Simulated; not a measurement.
For rock-salt YN, LDA (plane waves, PAW) gives:

| Quantity | Value |
|---|---|
| lattice parameter a | 4.820 Å |
| bulk modulus | 182 GPa |

Q: What does r²SCANh (plane waves, PAW) give for the same quantities?

A: 
- lattice constant a: 4.890 Å (rises by 1.5 %)
- bulk modulus: 173 GPa (falls by 4.9 %)

For comparison: lattice constant a 4.877 Å (measured, temperature not stated, not corrected to a static lattice; as tabulated in Soto et al. (2007), arXiv:cond-mat/0703568).

Changes are worked out from the printed values.

Unless a cell is named, each level is at its own relaxed cell (LDA 14.00, r²SCANh 14.62 Å³/atom).

The program's density-functional and Hartree–Fock values are scalar-relativistic unless marked +SOC, with PAW data made under PBE.
